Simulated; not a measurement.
# C₂H₆N₂: one molecule under many settings, part 2 of 2

Gaussian basis; the settings change from run to run.

## (6) PBE0-DH/def2-SVP

This run has relativity set to scalar.

Contents of in.yaml:

```yaml
crystal:
  periodic: [false, false, false]
  atoms:
    - {symbol: C, position_ang: [-0.719905, 0.217438, -0.992676]}
    - {symbol: C, position_ang: [0.049709, -0.342600, 0.164725]}
    - {symbol: N, position_ang: [-0.153914, -1.542761, 0.535634]}
    - {symbol: N, position_ang: [0.976116, 0.525593, 0.697892]}
    - {symbol: H, position_ang: [-1.388601, -0.546663, -1.380072]}
    - {symbol: H, position_ang: [-1.308859, 1.085867, -0.682702]}
    - {symbol: H, position_ang: [-0.040639, 0.541875, -1.785374]}
    - {symbol: H, position_ang: [0.437676, -1.794766, 1.327418]}
    - {symbol: H, position_ang: [1.371441, 0.295927, 1.593910]}
    - {symbol: H, position_ang: [0.860076, 1.508889, 0.524046]}
basis:
  gaussian: {orbitals: def2-SVP}
hamiltonian: {xc: {name: PBE0-DH}, pseudopotentials: {relativity: scalar}}
output: {forces: true}
```

Command:

```bash
> dft run in.yaml --threads 2 --pin off --events-out ev --progress --plain --max-ram 4352MiB
```

Log (excerpt; [...] marks lines left out):

```text
Functional definition: PBE0-DH
  name "PBE0-DH"
  cite "Brémond & Adamo, J. Chem. Phys. 135, 024106 (2011) doi:10.1063/1.3604569"
  cite "Perdew, Burke & Ernzerhof, Phys. Rev. Lett. 77, 3865 (1996) doi:10.1103/PhysRevLett.77.3865"
[...]
891 factors; integrals over basis functions are off by at most 1.1e-3 eV
[...]
mean field -5141.19487041 eV, -188.9354266606 hartree, gradient 8.6e-6 eV, S^2 0.000000; 0 other end points of the search recorded, 0 dependent functions left out
4 core orbitals not correlated: weight in the atoms' cores, before any rotation towards them, 1.000 or more for the frozen orbitals, at most 0.000 for the correlated occupied ones
reference -5141.19488616 eV, -188.9354272393 hartree; 12, 12 occupied and 70, 70 virtual orbitals, 891 factors
second order -20.53299005 eV of doubles, -0.00000000 eV of singles
[...]
Total energy: -5143.76150992 eV, -189.0297489226 hartree
Relativity: scalar
Atom 0 at    -0.719905     0.217438    -0.992676 Å, force     0.084532    -0.003376     0.105127 eV/Å
Atom 1 at     0.049709    -0.342600     0.164725 Å, force     0.062823    -0.042297     0.070444 eV/Å
Atom 2 at    -0.153914    -1.542761     0.535634 Å, force    -0.056942    -0.002681    -0.056746 eV/Å
Atom 3 at     0.976116     0.525593     0.697892 Å, force    -0.084840    -0.085824    -0.115766 eV/Å
Atom 4 at    -1.388601    -0.546663    -1.380072 Å, force    -0.093240    -0.130743    -0.040291 eV/Å
Atom 5 at    -1.308859     1.085867    -0.682702 Å, force    -0.075632     0.108075     0.041446 eV/Å
Atom 6 at    -0.040639     0.541875    -1.785374 Å, force     0.094628     0.036978    -0.096164 eV/Å
Atom 7 at     0.437676    -1.794766     1.327418 Å, force     0.024838     0.050713     0.003854 eV/Å
Atom 8 at     1.371441     0.295927     1.593910 Å, force     0.044158    -0.017590     0.087332 eV/Å
Atom 9 at     0.860076     1.508889     0.524046 Å, force    -0.000323     0.086744     0.000764 eV/Å
Dipole moment:     0.249054     0.622516     0.213993 e Å
```

Run time: 4.1 s. Hardware: 2 threads of Arm Neoverse V1, shared host.

Largest force 0.167 eV/Å, dipole 3.38 D.

## (7) B2PLYP/cc-pVTZ-DK

Options: multiplicity 3, density fitting with def2-universal-jkfit, a grid of angular degree 11, relativity set to none.

Edit in.yaml of step 6 so:

```diff
@@ -14,4 +14,4 @@
 basis:
-  gaussian: {orbitals: def2-SVP}
-hamiltonian: {xc: {name: PBE0-DH}, pseudopotentials: {relativity: scalar}}
-output: {forces: true}
+  gaussian: {orbitals: cc-pVTZ-DK, fitting: {mean_field: def2-universal-jkfit}, final_grid: {core_spheres: 5, valence_spheres: 4, degree: 11}}
+magnetization: {spin_polarized: true, initial_magnetization: 2}
+hamiltonian: {xc: {name: B2PLYP}, pseudopotentials: {relativity: none}}
```

Same command.

Log (excerpt; [...] marks lines left out):

```text
Functional definition: B2PLYP
  name "B2PLYP"
  cite "Grimme, J. Chem. Phys. 124, 034108 (2006) doi:10.1063/1.2148954"
  cite "Becke, Phys. Rev. A 38, 3098 (1988) doi:10.1103/PhysRevA.38.3098"
  cite "Lee, Yang & Parr, Phys. Rev. B 37, 785 (1988) doi:10.1103/PhysRevB.37.785"
[...]
412 factors; integrals over basis functions are off by at most 9.3e-1 eV
[...]
mean field -5137.77756044 eV, -188.8098428356 hartree, gradient 7.8e-6 eV, S^2 2.013771; 3 other end points of the search recorded, 0 dependent functions left out
4 core orbitals not correlated: weight in the atoms' cores, before any rotation towards them, 1.000 or more for the frozen orbitals, at most 0.000 for the correlated occupied ones
reference -5137.77765442 eV, -188.8098462891 hartree; 13, 11 occupied and 187, 189 virtual orbitals, 412 factors
second order -23.32430724 eV of doubles, -0.00000000 eV of singles
WARN: the results are in doubt because the basis set is contracted for relativity, which is off
Total energy: -5144.07521737 eV, -189.0412774591 hartree
In doubt: the basis set is contracted for relativity, which is off
```

Wall time 8.5 s (2 threads of Arm Neoverse V1, shared host).

⟨S²⟩ 2.014. The log holds a warning on this run.

## (8) HSE06/cc-pVTZ

Set apart from the defaults: a point charge of 1.00 e beside it, D3(BJ) with three-body dispersion, the search for lower states set to off.

Edit in.yaml of step 7 so:

```diff
@@ -14,4 +14,5 @@
 basis:
-  gaussian: {orbitals: cc-pVTZ-DK, fitting: {mean_field: def2-universal-jkfit}, final_grid: {core_spheres: 5, valence_spheres: 4, degree: 11}}
-magnetization: {spin_polarized: true, initial_magnetization: 2}
-hamiltonian: {xc: {name: B2PLYP}, pseudopotentials: {relativity: none}}
+  gaussian: {orbitals: cc-pVTZ, point_charges: [{charge: 1.00, position_ang: [6.017, 0.869, 0.186]}]}
+hamiltonian: {xc: {name: HSE06}, dispersion: d3bjatm}
+scf: {lower_state_search: off}
+output: {forces: true}
```

Launched as before.

Log (excerpt; [...] marks lines left out):

```text
Functional definition: HSE06
  name "HSE06"
  cite "Heyd, Scuseria & Ernzerhof, J. Chem. Phys. 118, 8207 (2003) doi:10.1063/1.1564060"
  cite "Krukau, Vydrov, Izmaylov & Scuseria, J. Chem. Phys. 125, 224106 (2006) doi:10.1063/1.2404663"
  cite "Heyd & Scuseria, J. Chem. Phys. 120, 7274 (2004) doi:10.1063/1.1668634"
  cite "Ernzerhof & Perdew, J. Chem. Phys. 109, 3313 (1998) doi:10.1063/1.476928"
  cite "Perdew, Burke & Ernzerhof, Phys. Rev. Lett. 77, 3865 (1996) doi:10.1103/PhysRevLett.77.3865"
  parent pbe
[...]
  # The whole range is PBE's own exchange, as in plane waves. The composition of these papers is wPBEh.
[...]
1062 factors; their error is unknown
99 factors; integrals over basis functions are off by at most 4.2e-7 eV
[...]
Atom 1 at     0.049709    -0.342600     0.164725 Å, force    -0.328667    -0.364360    -0.150921 eV/Å
Atom 2 at    -0.153914    -1.542761     0.535634 Å, force     0.130000     0.140396    -0.032284 eV/Å
Atom 3 at     0.976116     0.525593     0.697892 Å, force     0.600714     0.216041    -0.005087 eV/Å
Atom 4 at    -1.388601    -0.546663    -1.380072 Å, force     0.019755     0.025369     0.012210 eV/Å
Atom 5 at    -1.308859     1.085867    -0.682702 Å, force     0.005667    -0.019552    -0.013945 eV/Å
Atom 6 at    -0.040639     0.541875    -1.785374 Å, force    -0.018612     0.006316    -0.008342 eV/Å
Atom 7 at     0.437676    -1.794766     1.327418 Å, force    -0.038427    -0.015004     0.043619 eV/Å
Atom 8 at     1.371441     0.295927     1.593910 Å, force    -0.201425     0.013486     0.081947 eV/Å
Atom 9 at     0.860076     1.508889     0.524046 Å, force    -0.142366     0.006907     0.076130 eV/Å
Dipole moment:     0.103045     0.573045     0.167350 e Å
Checks for a lower state left out: stability, starts, cluster_reference, orbital_swaps, neighbouring_geometries, increment
```

It took 3.6 s on 2 threads of Arm Neoverse V1, shared host.

Largest force 0.638 eV/Å, dipole 2.91 D.

## (9) r2SCAN0/def2-SVP

Set apart from the defaults: high accuracy.

Edit in.yaml of step 8 so:

```diff
@@ -14,5 +14,4 @@
 basis:
-  gaussian: {orbitals: cc-pVTZ, point_charges: [{charge: 1.00, position_ang: [6.017, 0.869, 0.186]}]}
-hamiltonian: {xc: {name: HSE06}, dispersion: d3bjatm}
-scf: {lower_state_search: off}
-output: {forces: true}
+  gaussian: {orbitals: def2-SVP}
+hamiltonian: {xc: {name: r2SCAN0}}
+accuracy: high
```

Same command.

Log (excerpt; [...] marks lines left out):

```text
Functional definition: r2SCAN0
  name "r2SCAN0"
  cite "Bursch, Neugebauer, Ehlert & Grimme, J. Chem. Phys. 156, 134105 (2022) doi:10.1063/5.0086040"
  cite "Furness, Kaplan, Ning, Perdew & Sun, J. Phys. Chem. Lett. 11, 8208 (2020) doi:10.1021/acs.jpclett.0c02405"
  cite "Furness, Kaplan, Ning, Perdew & Sun, J. Phys. Chem. Lett. 11, 9248 (2020) doi:10.1021/acs.jpclett.0c03077"
  parent r2scan
[...]
2139 factors; integrals over basis functions are off by at most 3.5e-9 eV
[...]
mean field -5144.28474267 eV, -189.0489773716 hartree, gradient 9.3e-8 eV, S^2 0.000000; 0 other end points of the search recorded, 0 dependent functions left out
reference -5144.28474322 eV, -189.0489773919 hartree; 16, 16 occupied and 70, 70 virtual orbitals, 2139 factors
Total energy: -5144.28474322 eV, -189.0489773919 hartree
```

Run time: 6 s. Hardware: 2 threads of Arm Neoverse V1, shared host.

## (10) CAM-B3LYP/aug-pcseg-2

This run has atoms shaken by 0.03 Å, the search for lower states set to full.

Contents of in.yaml:

```yaml
crystal:
  periodic: [false, false, false]
  atoms:
    - {symbol: C, position_ang: [-0.689780, 0.218153, -1.005868]}
    - {symbol: C, position_ang: [-0.020980, -0.299891, 0.154226]}
    - {symbol: N, position_ang: [-0.181388, -1.556120, 0.552209]}
    - {symbol: N, position_ang: [0.957352, 0.483310, 0.710351]}
    - {symbol: H, position_ang: [-1.423788, -0.524009, -1.358934]}
    - {symbol: H, position_ang: [-1.355250, 1.057639, -0.691425]}
    - {symbol: H, position_ang: [-0.039641, 0.568362, -1.811183]}
    - {symbol: H, position_ang: [0.480757, -1.771180, 1.367585]}
    - {symbol: H, position_ang: [1.395181, 0.294725, 1.615149]}
    - {symbol: H, position_ang: [0.856843, 1.586896, 0.523467]}
basis:
  gaussian: {orbitals: aug-pcseg-2}
hamiltonian: {xc: {name: CAM-B3LYP}}
scf: {lower_state_search: full}
```

Launched as before.

Log (excerpt; [...] marks lines left out):

```text
Functional definition: CAM-B3LYP
  name "CAM-B3LYP"
  cite "Yanai, Tew & Handy, Chem. Phys. Lett. 393, 51 (2004) doi:10.1016/j.cplett.2004.06.011"
  cite "Iikura, Tsuneda, Yanai & Hirao, J. Chem. Phys. 115, 3540 (2001) doi:10.1063/1.1383587"
  cite "Becke, Phys. Rev. A 38, 3098 (1988) doi:10.1103/PhysRevA.38.3098"
  cite "Lee, Yang & Parr, Phys. Rev. B 37, 785 (1988) doi:10.1103/PhysRevB.37.785"
  cite "Vosko, Wilk & Nusair, Can. J. Phys. 58, 1200 (1980) doi:10.1139/p80-159"
[...]
  # Exact exchange under (alpha + beta erf(omega r))/r, Becke's under what is left of 1/r.
[...]
1142 factors; their error is unknown
611 factors; integrals over basis functions are off by at most 2.4e-5 eV
[...]
mean field -5150.85132371 eV, -189.2902947738 hartree, gradient 6.9e-5 eV, S^2 0.000000; 0 other end points of the search recorded, 0 dependent functions left out
reference -5150.85146883 eV, -189.2903001069 hartree; 16, 16 occupied and 306, 306 virtual orbitals, 1142 factors
Total energy: -5150.85146883 eV, -189.2903001069 hartree
```

Wall time 9.5 s (2 threads of Arm Neoverse V1, shared host); peak memory 0.93 GiB.

## (11) All runs side by side

| level | charge | multiplicity | geometry | functions | energy (eV) | time |
| --- | --- | --- | --- | --- | --- | --- |
| r2SCAN0/x2c-TZVPPall | 1 | 2 | shaken | 208 | -5141.949 | 18 s |
| wPBEh/cc-pVTZ | 0 | 1 | relaxed | 204 | -5148.110 | 3.1 s |
| B97/cc-pVTZ | 0 | 1 | shaken | 204 | -5146.368 | 8 s |
| BLYP/def2-mTZVPP | 0 | 1 | relaxed | 116 | -5151.958 | 1.6 s |
| PBE0-DH/def2-SVP | 0 | 1 | relaxed | 86 | -5143.762 | 4.1 s |
| B2PLYP/cc-pVTZ-DK | 0 | 3 | relaxed | 204 | -5144.075 | 8.5 s |
| HSE06/cc-pVTZ | 0 | 1 | relaxed, point charge | 204 | -5147.419 | 3.6 s |
| r2SCAN0/def2-SVP | 0 | 1 | relaxed | 86 | -5144.285 | 6 s |
| CAM-B3LYP/aug-pcseg-2 | 0 | 1 | shaken | 322 | -5150.851 | 9.5 s |

## (12) Summary of results

What follows sums up all 2 parts.

```
                                         quantity                       value
                                             runs                           9
                                         quickest     BLYP/def2-mTZVPP, 1.6 s
                                          slowest  r2SCAN0/x2c-TZVPPall, 18 s
spread of total energies, same state and geometry                      8.2 eV
                  dipole, same state and geometry              3.30 to 3.38 D
```

Run time spans a factor of 11, from BLYP/def2-mTZVPP to r2SCAN0/x2c-TZVPPall. The jobs differ in tasks and options as well as level. Total energies at one charge and spin differ by 8 eV between levels, so only differences within one level mean anything. At the PBE0-D4/def2-TZVP geometry and in the same state, runs without warnings or point charges leave forces up to 1.00 eV/Å (BLYP/def2-mTZVPP), against 23.2 eV/Å where the atoms were moved.
